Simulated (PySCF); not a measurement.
All values below come from ωB97X-D3(BJ)/def2-TZVP // B3LYP-D3(BJ)/def2-SVP (PySCF).

```python
import json, numpy as np
from pyscf import gto, dft
from fastk import lowrank_exchange
atoms = """
C     -1.158139     0.027096    -0.160723
O      0.039227    -0.521312    -0.634982
C      1.163068    -0.092597     0.080940
H     -1.979544    -0.363772    -0.779389
H     -1.164553     1.135475    -0.226463
H     -1.352870    -0.247546     0.897349
H      2.049924    -0.571552    -0.359877
H      1.107286    -0.374404     1.153478
H      1.295603     1.008616     0.029666
"""
def scf(charge, spin, dm0=None):
    mol = gto.M(atom=atoms, basis='def2-tzvp', ecp={}, charge=charge, spin=spin, verbose=4, max_memory=15120)
    mf = dft.KS(mol, xc='wb97x-d3bj').density_fit(auxbasis="def2-universal-jkfit")
    mf.grids.level = 3
    mf.conv_tol = 1e-8
    mf.max_cycle = 60
    mf.kernel(dm0)
    if not mf.converged:
        mf = mf.newton().run(mf.mo_coeff, mf.mo_occ).undo_soscf()
    return mf
mf = scf(0, 0)
lowrank_exchange(mf)  # same exchange matrices as the stock routine, built faster for response steps
e, occ = np.ravel(mf.mo_energy), np.ravel(mf.mo_occ)
ev = 27.211386245988
occupied, empty = np.sort(e[occ > 0]) * ev, np.sort(e[occ == 0]) * ev
print("highest occupied levels (eV):", np.round(occupied[-6:], 3))
print("lowest empty levels (eV):", np.round(empty[:6], 3))
res = dict(converged=bool(mf.converged), energy=mf.e_tot, dispersion=float(mf.get_dispersion()) if mf.do_disp() else 0.0, nlc=bool(mf.do_nlc()), nao=mf.mol.nao, cycles=mf.cycles,
           occupied=occupied[-8:].tolist(), empty=empty[:8].tolist(), dipole=mf.dip_moment().tolist(), s2=float(mf.spin_square()[0]),
           mulliken=mf.mulliken_pop(verbose=3)[1].tolist(), meta_lowdin=mf.mulliken_meta(verbose=3)[1].tolist())
mf.grids = dft.gen_grid.Grids(mf.mol).set(level=1).build()  # coarser grid for the response steps
for singlet, n in ((True, 6), (False, 3)):
    td = mf.TDA(); td.singlet = singlet; td.nstates = n; td.conv_tol = 1e-4; td.kernel(); td.analyze(verbose=3)
    res["singlets" if singlet else "triplets"] = dict(e=(td.e * ev).tolist(), converged=np.ravel(td.converged).tolist(), f=td.oscillator_strength().tolist() if singlet else None)
dm = mf.make_rdm1()
res["vertical"] = []
for charge, spin in [(1, 1)]:
    ion = scf(charge, spin, np.array([dm / 2, dm / 2]) if dm.ndim == 2 else dm.sum(0))
    res["vertical"].append(dict(charge=charge, spin=spin, energy=ion.e_tot, converged=bool(ion.converged), s2=float(ion.spin_square()[0]), homo=float(np.ravel(ion.mo_energy)[np.ravel(ion.mo_occ) > 0].max() * ev)))
json.dump(res, open("result.json", "w"))
```

Output (fastk is a local helper that only speeds up exchange builds; the second block of atomic charges is the meta-Löwdin one):

```
nuclear repulsion = 83.9259577577391
number of shells = 57
number of NR pGTOs = 186
number of NR cGTOs = 129
basis = def2-tzvp
ecp = {}

******** <class 'pyscf.df.df_jk.DFRKS'> ********
method = DFRKS
initial guess = minao
damping factor = 0
level_shift factor = 0
DIIS = <class 'pyscf.scf.diis.CDIIS'>
diis_start_cycle = 1
diis_space = 8
diis_damp = 0
SCF conv_tol = 1e-08
SCF conv_tol_grad = None
SCF max_cycles = 60
direct_scf = False
XC library pyscf.dft.libxc version 7.1.2
    S. Lehtola, C. Steigemann, M. J. T. Oliveira, and M. A. L. Marques,  SoftwareX 7, 1–5 (2018)
XC functionals = wb97x-d3bj
    N. Mardirossian and M. Head-Gordon,  Phys. Chem. Chem. Phys. 16, 9904–9924 (2014)
radial grids:
    Treutler-Ahlrichs [JCP 102, 346 (1995); DOI:10.1063/1.469408] (M4) radial grids

becke partition: Becke, JCP 88, 2547 (1988); DOI:10.1063/1.454033
grids dens level: 3
symmetrized grids: False
small_rho_cutoff = 0
Initial guess from minao.
tot grids = 101168
******** <class 'pyscf.df.df.DF'> ********
auxbasis = def2-universal-jkfit
Create RSH-DF object <pyscf.df.df.DF object at 0x97c349df050> for omega=0.3
******** <class 'pyscf.df.df.DF'> ********
auxbasis = auxmol.basis = def2-universal-jkfit
Calc dispersion correction with DFTD3.
Parameters: xc=wb97x, version=d3bj, atm=False
init E= -155.297566966343
  HOMO = -0.335128616696874  LUMO = 0.0683672600030434  gap/eV = 10.97968
cycle= 1 E= -155.093027854899  delta_E= 0.205  |g|= 0.533  |ddm|= 1.87
  HOMO = -0.274070292507925  LUMO = 0.109574293025915  gap/eV = 10.43950
cycle= 2 E= -155.090177380107  delta_E= 0.00285  |g|= 0.584  |ddm|= 0.554
  HOMO = -0.369698115241814  LUMO = 0.116017546962098  gap/eV = 13.21700
cycle= 3 E= -155.145349250409  delta_E= -0.0552  |g|= 0.032  |ddm|= 0.277
  HOMO = -0.364887169515232  LUMO = 0.117965078212137  gap/eV = 13.13908
cycle= 4 E= -155.14554744701  delta_E= -0.000198  |g|= 0.00905  |ddm|= 0.026
  HOMO = -0.367180255786867  LUMO = 0.117507582199149  gap/eV = 13.18903
cycle= 5 E= -155.14556697582  delta_E= -1.95e-05  |g|= 0.00277  |ddm|= 0.00947
  HOMO = -0.366548995553721  LUMO = 0.117705394940099  gap/eV = 13.17723
cycle= 6 E= -155.145568898514  delta_E= -1.92e-06  |g|= 0.000384  |ddm|= 0.00243
  HOMO = -0.366581029976089  LUMO = 0.117696898803231  gap/eV = 13.17787
cycle= 7 E= -155.145568955847  delta_E= -5.73e-08  |g|= 6.99e-05  |ddm|= 0.000667
  HOMO = -0.366584854756063  LUMO = 0.117695150751626  gap/eV = 13.17793
cycle= 8 E= -155.145568958389  delta_E= -2.54e-09  |g|= 1.43e-05  |ddm|= 0.000162
  HOMO = -0.366587102625999  LUMO = 0.117695896430231  gap/eV = 13.17801
Extra cycle  E= -155.145568958522  delta_E= -1.33e-10  |g|= 7.33e-06  |ddm|= 3.44e-05
converged SCF energy = -155.145568958522
highest occupied levels (eV): [-16.025 -16.022 -13.66  -13.169 -11.661  -9.975]
lowest empty levels (eV): [3.203 4.27  4.593 5.031 5.136 5.668]
Calc dispersion correction with DFTD3.
Parameters: xc=wb97x, version=d3bj, atm=False
Dipole moment(X, Y, Z, Debye): -0.05887,  0.78253,  0.95315
 ** Mulliken atomic charges  **
charge of    0C =     -0.16971
charge of    1O =     -0.28996
charge of    2C =     -0.16972
charge of    3H =      0.12322
charge of    4H =      0.09573
charge of    5H =      0.09574
charge of    6H =      0.12322
charge of    7H =      0.09574
charge of    8H =      0.09574
 ** Mulliken atomic charges  **
charge of    0C =     -0.09683
charge of    1O =     -0.38619
charge of    2C =     -0.09683
charge of    3H =      0.11905
charge of    4H =      0.08543
charge of    5H =      0.08544
charge of    6H =      0.11905
charge of    7H =      0.08544
charge of    8H =      0.08544
tot grids = 30376

******** <class 'pyscf.tdscf.rks.TDA'> for <class 'pyscf.df.df_jk.DFRKS'> ********
nstates = 6 singlet
deg_eia_thresh = 1.000e-03
wfnsym = None
conv_tol = 0.0001
eigh lindep = 1e-12
eigh level_shift = 0
eigh max_cycle = 100

Excitation energies (eV)
[ 7.82553624  8.91479638  9.31888844  9.6020323   9.69592553 10.12479008]

** Singlet excitation energies and oscillator strengths **
Excited State   1:      7.82554 eV    158.44 nm  f=0.0520
Excited State   2:      8.91480 eV    139.08 nm  f=0.0806
Excited State   3:      9.31889 eV    133.05 nm  f=0.0000
Excited State   4:      9.60203 eV    129.12 nm  f=0.0156
Excited State   5:      9.69593 eV    127.87 nm  f=0.0267
Excited State   6:     10.12479 eV    122.46 nm  f=0.0886

******** <class 'pyscf.tdscf.rks.TDA'> for <class 'pyscf.df.df_jk.DFRKS'> ********
nstates = 3 triplet
deg_eia_thresh = 1.000e-03
wfnsym = None
conv_tol = 0.0001
eigh lindep = 1e-12
eigh level_shift = 0
eigh max_cycle = 100

Excitation energies (eV)
[7.52634621 8.36126318 9.01659724]

** Triplet excitation energies and oscillator strengths **
Excited State   1:      7.52635 eV    164.73 nm  f=0.0000
Excited State   2:      8.36126 eV    148.28 nm  f=0.0000
Excited State   3:      9.01660 eV    137.51 nm  f=0.0000

nuclear repulsion = 83.9259577577391
number of shells = 57
number of NR pGTOs = 186
number of NR cGTOs = 129
basis = def2-tzvp
ecp = {}

******** <class 'pyscf.df.df_jk.DFUKS'> ********
method = DFUKS
initial guess = minao
damping factor = 0
level_shift factor = 0
DIIS = <class 'pyscf.scf.diis.CDIIS'>
diis_start_cycle = 1
diis_space = 8
diis_damp = 0
SCF conv_tol = 1e-08
SCF conv_tol_grad = None
SCF max_cycles = 60
direct_scf = False
number electrons alpha = 13  beta = 12
XC library pyscf.dft.libxc version 7.1.2
    S. Lehtola, C. Steigemann, M. J. T. Oliveira, and M. A. L. Marques,  SoftwareX 7, 1–5 (2018)
XC functionals = wb97x-d3bj
    N. Mardirossian and M. Head-Gordon,  Phys. Chem. Chem. Phys. 16, 9904–9924 (2014)
radial grids:
    Treutler-Ahlrichs [JCP 102, 346 (1995); DOI:10.1063/1.469408] (M4) radial grids

becke partition: Becke, JCP 88, 2547 (1988); DOI:10.1063/1.454033
grids dens level: 3
symmetrized grids: False
small_rho_cutoff = 0
tot grids = 101168
******** <class 'pyscf.df.df.DF'> ********
auxbasis = def2-universal-jkfit
Create RSH-DF object <pyscf.df.df.DF object at 0x97b8b37f610> for omega=0.3
******** <class 'pyscf.df.df.DF'> ********
auxbasis = auxmol.basis = def2-universal-jkfit
Calc dispersion correction with DFTD3.
Parameters: xc=wb97x, version=d3bj, atm=False
init E= -155.145568958522
  alpha nocc = 13  HOMO = -0.366585304565941  LUMO = 0.117695723395315
  beta  nocc = 12  HOMO = -0.428531161760592  LUMO = -0.366585304565938

WARN: HOMO -0.366585304565941 >= LUMO -0.366585304565938

cycle= 1 E= -154.698212132265  delta_E= 0.447  |g|= 0.405  |ddm|= 0.553
  alpha nocc = 13  HOMO = -0.781711525926163  LUMO = -0.144247761215905
  beta  nocc = 12  HOMO = -0.778657894479692  LUMO = -0.521047445288584
  HOMO = -0.77865789448  LUMO = -0.521047445289  gap/eV = 7.00994
cycle= 2 E= -154.698093996675  delta_E= 0.000118  |g|= 0.475  |ddm|= 0.431
  alpha nocc = 13  HOMO = -0.724672545225957  LUMO = -0.0989939275667702
  beta  nocc = 12  HOMO = -0.733697186452254  LUMO = -0.404421107604204
  HOMO = -0.724672545226  LUMO = -0.404421107604  gap/eV = 8.71449
cycle= 3 E= -154.773271778075  delta_E= -0.0752  |g|= 0.0455  |ddm|= 0.18
  alpha nocc = 13  HOMO = -0.710215203509325  LUMO = -0.0867358216324412
  beta  nocc = 12  HOMO = -0.717224049023699  LUMO = -0.380686062527719
  HOMO = -0.710215203509  LUMO = -0.380686062528  gap/eV = 8.96694
cycle= 4 E= -154.774451566275  delta_E= -0.00118  |g|= 0.0186  |ddm|= 0.0409
  alpha nocc = 13  HOMO = -0.712515020684461  LUMO = -0.0869486783174693
  beta  nocc = 12  HOMO = -0.717957744206188  LUMO = -0.376299556572555
  HOMO = -0.712515020684  LUMO = -0.376299556573  gap/eV = 9.14889
cycle= 5 E= -154.774825183744  delta_E= -0.000374  |g|= 0.00834  |ddm|= 0.0212
  alpha nocc = 13  HOMO = -0.714474792973019  LUMO = -0.0870918952031303
  beta  nocc = 12  HOMO = -0.718806674336681  LUMO = -0.375295187950908
  HOMO = -0.714474792973  LUMO = -0.375295187951  gap/eV = 9.22955
cycle= 6 E= -154.774948118059  delta_E= -0.000123  |g|= 0.00227  |ddm|= 0.0134
  alpha nocc = 13  HOMO = -0.715128434272914  LUMO = -0.087309730477795
  beta  nocc = 12  HOMO = -0.719384057511793  LUMO = -0.375142976954319
  HOMO = -0.715128434273  LUMO = -0.375142976954  gap/eV = 9.25148
cycle= 7 E= -154.774961308347  delta_E= -1.32e-05  |g|= 0.000422  |ddm|= 0.00476
  alpha nocc = 13  HOMO = -0.715162303668253  LUMO = -0.0873281730455346
  beta  nocc = 12  HOMO = -0.719428068033029  LUMO = -0.375134882075944
  HOMO = -0.715162303668  LUMO = -0.375134882076  gap/eV = 9.25262
cycle= 8 E= -154.774961723336  delta_E= -4.15e-07  |g|= 0.000125  |ddm|= 0.000929
  alpha nocc = 13  HOMO = -0.71515772971246  LUMO = -0.0873217303070888
  beta  nocc = 12  HOMO = -0.719441874440186  LUMO = -0.375131840697403
  HOMO = -0.715157729712  LUMO = -0.375131840697  gap/eV = 9.25258
cycle= 9 E= -154.774961746898  delta_E= -2.36e-08  |g|= 3.66e-05  |ddm|= 0.00021
  alpha nocc = 13  HOMO = -0.715154249826062  LUMO = -0.0873194097040866
  beta  nocc = 12  HOMO = -0.719437096716922  LUMO = -0.37512753224421
  HOMO = -0.715154249826  LUMO = -0.375127532244  gap/eV = 9.25260
cycle= 10 E= -154.77496174907  delta_E= -2.17e-09  |g|= 1.04e-05  |ddm|= 7.45e-05
  alpha nocc = 13  HOMO = -0.715156872167646  LUMO = -0.0873203305624877
  beta  nocc = 12  HOMO = -0.719439652681554  LUMO = -0.375130043030534
  HOMO = -0.715156872168  LUMO = -0.375130043031  gap/eV = 9.25260
Extra cycle  E= -154.774961749212  delta_E= -1.42e-10  |g|= 5.26e-06  |ddm|= 1.36e-05
converged SCF energy = -154.774961749212  <S^2> = 0.75477674  2S+1 = 2.004771
```

Cost: very roughly 2.1 core-minutes.
